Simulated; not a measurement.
**H2S (hydrogen sulfide), step by step**

We compute a point of an energy scan (HF/aug-cc-pVDZ), then a point of an energy scan (HF/aug-cc-pVDZ), then a point of an energy scan (UHF/aug-cc-pVDZ), then a point of an energy scan (UHF/aug-cc-pVDZ), then a point of an energy scan (UHF/aug-cc-pVDZ) of H2S (hydrogen sulfide). 

Program for the calculation: unnamed code.

5 further runs of the same task are left out: 4 for a known fault of the program, 1 set aside as unsound or not needed.

**What is known from experiment.**

For the gas, Raman spectroscopy puts the symmetric stretch ν₁ at 2602 cm⁻¹ at room temperature, in a natural fluid inclusion that also holds CH₄, CO₂ and N₂ [3]. Infrared absorption of H₂S diluted in SF₆ has its characteristic peak at 2625 cm⁻¹ [2]. The first is assigned to ν₁ but lies roughly 10 cm⁻¹ below the value of the isolated molecule, as expected for a dense gas mixture. The second is a maximum within the rotational structure, not a band origin, and does not separate the symmetric from the antisymmetric stretch.

In ice at 10 K, H₂S formed from SO₂ and H atoms absorbs at 2559 cm⁻¹ [1]. A small band at 1860 cm⁻¹ in the deuterium experiment is assigned to the D–S stretch of solid D₂S [1]. Both belong to molecules with neighbours, which lower the stretching frequency, so the gas values suit a free-molecule calculation better. Harmonic S–H frequencies should be expected roughly 4% above the measured fundamentals.

Photofragment excitation of jet-cooled H₂S in argon gives a single rovibronic line, 0₀₀–1₁₀ (upper–lower), at 71877.7 cm⁻¹, and a feature dominated by 1₁₀–0₀₀ at 71916.5 cm⁻¹ [4]. The rotationless band origin lies between them. These lines test energy differences between specific levels, not a vertical excitation energy.

Sources

[1] "Chemical pathways of SO2 with hydrogen atoms on interstellar ice analogues" (2024, arXiv:2411.09129)
[2] "Electrochemical and Infrared Absorption Spectroscopy Detection of SF6 Decomposition Products" (2017, doi:10.3390/s17112627)
[3] "Phase transitions in natural C-O-H-N-S fluid inclusions - implications for gas mixtures and the behavior of solid H2S at low temperatures" (2021, doi:10.1038/s41467-021-27269-6)
[4] "Rotational and nuclear-spin level dependent photodissociation dynamics of H2S" (2021, doi:10.1038/s41467-021-24782-6)

The runs below aren't set against these values.

## 1. The structure to begin with

H2S: 3 atoms, total charge 0, spin state singlet. As SMILES, `S`. The coordinates come from a PBE0-D4/def2-TZVP relaxation.

Bond lengths: S1–H2 1.341 Å, S1–H3 1.341 Å. Angles: H2–S1–H3 92.3°.

## 2. A point of an energy scan at HF/aug-cc-pVDZ (held atoms (2, 1), held distance 1.4082 angstrom) (run 1)

in.yaml reads:

```yaml
crystal:
  periodic: [false, false, false]
  atoms:
    - {symbol: S, position_ang: [0.495500, -0.280600, 0.243900]}
    - {symbol: H, position_ang: [0.097900, 0.997700, 0.162400]}
    - {symbol: H, position_ang: [-0.593400, -0.717100, -0.406300]}
basis:
  gaussian:
    orbitals: aug-cc-pVDZ
magnetization:
  spin_polarized: false
hamiltonian:
  xc: hf
relax:
  max_steps: 60
  constraints: [{distance: [1, 0], at: 1.4082}]
```

The run is started by

```bash
dft run in.yaml --threads 1 --pin off --max-ram 2610MiB --events-out events.jsonl --progress --plain --runs-dir runs
```

The log of the run:

```text
Warning: RAYON_NUM_THREADS=1 ignored (pool sized by the plan → 1); use --threads N
The last accepted step is kept in runs//last_step.txt (removed where the run ends without a failure and the disk answers)
[... 49 lines left out ...]
Total energy: -10849.06870861 eV, -398.6959212787 hartree
[... 3 lines left out ...]
Dipole moment:    -0.188992     0.108340    -0.092885 e Å
```

Run time: 1.8 s. Hardware: 1 thread of Arm Neoverse V1, shared host.

## 3. A point of an energy scan at HF/aug-cc-pVDZ (held atoms (2, 1), held distance 1.6765 angstrom) (run 2)

molecule.yaml reads:

```yaml
crystal:
  periodic: [false, false, false]
  atoms:
    - {symbol: S, position_ang: [0.491724, -0.304209, 0.239249]}
    - {symbol: H, position_ang: [0.103102, 1.047567, 0.170688]}
    - {symbol: H, position_ang: [-0.594826, -0.743358, -0.409937]}
basis:
  gaussian: {orbitals: aug-cc-pVDZ}
hamiltonian: {xc: hf}
relax: {max_steps: 60, constraints: [{distance: [1, 0], at: 1.6765}]}
```

The run is started by

```bash
dft run molecule.yaml --threads 1 --pin off --max-ram 2610MiB --events-out events.jsonl --progress --plain --runs-dir runs
```

The log of the run:

```text
Warning: RAYON_NUM_THREADS=1 ignored (pool sized by the plan → 1); use --threads N
The last accepted step is kept in runs//last_step.txt (removed where the run ends without a failure and the disk answers)
[... 56 lines left out ...]
Total energy: -10848.13512766 eV, -398.6616128113 hartree
[... 3 lines left out ...]
Dipole moment:    -0.184616     0.102746    -0.091069 e Å
```

It took 2.1 s on 1 thread of Arm Neoverse V1, shared host.

## 4. A point of an energy scan at UHF/aug-cc-pVDZ (held atoms (2, 1), held distance 2.0118 angstrom) (run 3)

input.yaml reads:

```yaml
crystal:
  periodic: [false, false, false]
  atoms:
    - {symbol: S, position_ang: [0.510177, -0.415692, 0.237375]}
    - {symbol: H, position_ang: [0.088077, 1.205769, 0.179526]}
    - {symbol: H, position_ang: [-0.598254, -0.790077, -0.416901]}
basis:
  gaussian:
    orbitals: aug-cc-pVDZ
magnetization:
  spin_polarized: true
  initial_magnetization: 0
relax:
  max_steps: 60
  constraints: [{distance: [1, 0], at: 2.0118}]
hamiltonian:
  xc: hf
```

The run is started by

```bash
dft run input.yaml --threads 1 --pin off --max-ram 2610MiB --events-out events.jsonl --progress --plain --runs-dir runs
```

The log of the run:

```text
Warning: RAYON_NUM_THREADS=1 ignored (pool sized by the plan → 1); use --threads N
The last accepted step is kept in runs//last_step.txt (removed where the run ends without a failure and the disk answers)
[... 51 lines left out ...]
Total energy: -10846.85649688 eV, -398.6146239968 hartree
[... 3 lines left out ...]
Dipole moment:    -0.169430     0.042176    -0.089230 e Å
```

Wall time 2.5 s (1 thread of Arm Neoverse V1, shared host).

## 5. A point of an energy scan at UHF/aug-cc-pVDZ (held atoms (2, 1), held distance 2.4141 angstrom) (run 4)

in.yaml reads:

```yaml
crystal:
  periodic: [false, false, false]
  atoms:
    - {symbol: S, position_ang: [0.534161, -0.558162, 0.235203]}
    - {symbol: H, position_ang: [0.066455, 1.397957, 0.188398]}
    - {symbol: H, position_ang: [-0.600617, -0.839795, -0.423601]}
basis:
  gaussian:
    orbitals: aug-cc-pVDZ
magnetization:
  spin_polarized: true
hamiltonian:
  xc: hf
relax:
  max_steps: 60
  constraints: [{distance: [1, 0], at: 2.4141}]
```

The run is started by

```bash
dft run in.yaml --threads 1 --pin off --max-ram 2610MiB --events-out events.jsonl --progress --plain --runs-dir runs
```

The log of the run:

```text
Warning: RAYON_NUM_THREADS=1 ignored (pool sized by the plan → 1); use --threads N
The last accepted step is kept in runs//last_step.txt (removed where the run ends without a failure and the disk answers)
[... 47 lines left out ...]
Total energy: -10846.38916272 eV, -398.5974497834 hartree
[... 3 lines left out ...]
Dipole moment:    -0.161664     0.003637    -0.089110 e Å
```

Run time: 2.6 s. Hardware: 1 thread of Arm Neoverse V1, shared host.

## 6. A point of an energy scan at UHF/aug-cc-pVDZ (held atoms (2, 1), held distance 2.9506 angstrom) (run 5)

job.yaml reads:

```yaml
crystal:
  periodic: [false, false, false]
  atoms:
    - {symbol: S, position_ang: [0.554306, -0.723984, 0.228373]}
    - {symbol: H, position_ang: [0.045944, 1.635846, 0.202841]}
    - {symbol: H, position_ang: [-0.600250, -0.911862, -0.431214]}
basis:
  gaussian:
    orbitals: aug-cc-pVDZ
magnetization:
  spin_polarized: true
  initial_magnetization: 0
hamiltonian:
  xc: hf
relax:
  max_steps: 60
  constraints: [{distance: [1, 0], at: 2.9506}]
```

The run is started by

```bash
dft run job.yaml --threads 1 --pin off --max-ram 2610MiB --events-out events.jsonl --progress --plain --runs-dir runs
```

The log of the run:

```text
Warning: RAYON_NUM_THREADS=1 ignored (pool sized by the plan → 1); use --threads N
The last accepted step is kept in runs//last_step.txt (removed where the run ends without a failure and the disk answers)
[... 63 lines left out ...]
Total energy: -10846.25724003 eV, -398.5926017138 hartree
[... 3 lines left out ...]
Dipole moment:    -0.160762    -0.005247    -0.089574 e Å
```

It took 3.9 s on 1 thread of Arm Neoverse V1, shared host.

## 7. Results

| quantity | value |
| --- | --- |
| run 1, HF/aug-cc-pVDZ: total energy | -398.69592 Eh |
| run 1, HF/aug-cc-pVDZ: dipole moment | 1.14 D |
| run 2, HF/aug-cc-pVDZ: total energy | -398.66161 Eh |
| run 2, HF/aug-cc-pVDZ: dipole moment | 1.11 D |
| run 3, UHF/aug-cc-pVDZ: total energy | -398.61462 Eh |
| run 3, UHF/aug-cc-pVDZ: dipole moment | 0.94 D |
| run 3, UHF/aug-cc-pVDZ: ⟨S²⟩ | 0.505 |
| run 4, UHF/aug-cc-pVDZ: total energy | -398.59745 Eh |
| run 4, UHF/aug-cc-pVDZ: dipole moment | 0.89 D |
| run 4, UHF/aug-cc-pVDZ: ⟨S²⟩ | 0.861 |
| run 5, UHF/aug-cc-pVDZ: total energy | -398.59260 Eh |
| run 5, UHF/aug-cc-pVDZ: dipole moment | 0.88 D |
| run 5, UHF/aug-cc-pVDZ: ⟨S²⟩ | 0.979 |

**Reading.** Mulliken charges (run 1, HF/aug-cc-pVDZ) run from -0.19 on S1 to +0.13 on H2; in a basis this large or diffuse they mean little. ⟨S²⟩ (run 3, UHF/aug-cc-pVDZ) is 0.50 where a pure singlet has 0.00: the reference is spin-contaminated. Mulliken charges (run 3, UHF/aug-cc-pVDZ) run from -0.17 on S1 to +0.09 on H3; in a basis this large or diffuse they mean little. ⟨S²⟩ (run 4, UHF/aug-cc-pVDZ) is 0.86 where a pure singlet has 0.00: the reference is spin-contaminated. ⟨S²⟩ (run 5, UHF/aug-cc-pVDZ) is 0.98 where a pure singlet has 0.00: the reference is spin-contaminated.
